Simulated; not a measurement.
TiC (rock salt, Fm-3m), the unnamed program at the LDA level (PAW), all energies at zero smearing, with the estimated change up to a 700 eV cutoff added, with one set of potentials and settings (totals compare only within such a set). Cell of 2 atoms (1 Ti, 1 C): -2695.191 eV.

| element | reference phase | E (eV/atom) |
|---|---|---|
| Ti | P6/mmm, 3 atoms in the cell | -2450.3338 |
| C | Fd-3m, 2 atoms in the cell | -242.9979 |

Formation energy per atom, worked out: (-2695.191 − 1×(-2450.3338) − 1×(-242.9979))/2 = -0.929 eV/atom (-90 kJ per mol of atoms), at 0 K, without zero-point energy or fitted corrections.

Measured, for comparison: ΔH_f (eV/atom) -0.96 [room temperature; 298 K; as given in Amanda Wang, Ryan Kingsbury, Matthew McDermott et al., Scientific Reports (2021), doi:10.1038/s41598-021-94550-5] against -0.93. The calculation is for a static lattice.

Symmetry was held in the LDA relaxation. The run is not spin-polarised. The references are the lowest solids computed at this level, not always the standard phases.

Potentials: the earlier of the program's two PAW sets. The files were generated under PBE; for other functionals the program regenerates the frozen cores, and for LDA and PBEsol the local potential too.
